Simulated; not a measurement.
Ni (fcc (Cu type)): measured values beside static-lattice DFT from the program (plane waves, PAW), each functional on its own relaxed cell.

Basis and source of the measured values:
- a, V: static lattice; 0 K; static lattice: zero-point anharmonic expansion removed; as given in Daniel Mejia-Rodriguez, S. B. Trickey, Physical review. B. (2018), arXiv:1807.09216
- B₀: static lattice; 0 K; 0 K value with the zero-point phonon effect removed; as given in Daniel Mejia-Rodriguez, S. B. Trickey, Physical review. B. (2018), arXiv:1807.09216
- C11, C12, C44: 0 K or low temperature; 0 K; low-temperature values given for 0 K; zero-point effects included; as given in Changle Li, Song Lu, Levente Vitos, Scripta Materialia (2021), arXiv:2102.01972

```json
[
 {"quantity": "a (Å)", "measured": "3.508", "r²SCAN": "…"},
 {"quantity": "V (Å³/atom)", "measured": "10.79", "r²SCAN": "…"},
 {"quantity": "B₀ (GPa)", "measured": "192", "r²SCAN": "…"},
 {"quantity": "C11 (GPa)", "measured": "261", "r²SCAN": "…"},
 {"quantity": "C12 (GPa)", "measured": "151", "r²SCAN": "…"},
 {"quantity": "C44 (GPa)", "measured": "132", "r²SCAN": "…"}
]
```

**Question.** Fill in the missing entries.

**Answer.** 
- a (Å), r²SCAN: 3.478
- V (Å³/atom), r²SCAN: 10.52
- B₀ (GPa), r²SCAN: 216
- C11 (GPa), r²SCAN: 310
- C12 (GPa), r²SCAN: 173
- C44 (GPa), r²SCAN: 147

Errors where the measurement is reduced to the static lattice: a: r²SCAN -0.9 %; V: r²SCAN -2.5 %; B₀: r²SCAN 12.4 %.

Where the basis is not the static lattice, differences also hold thermal and zero-point effects, which the calculations leave out.

Spin orders computed, not proven ground states: Ni, fcc (Cu type) ferromagnetic. The cell was relaxed under the symmetry of its start.

Potentials: the later of the program's two PAW sets.

The program is a plane-wave DFT code.
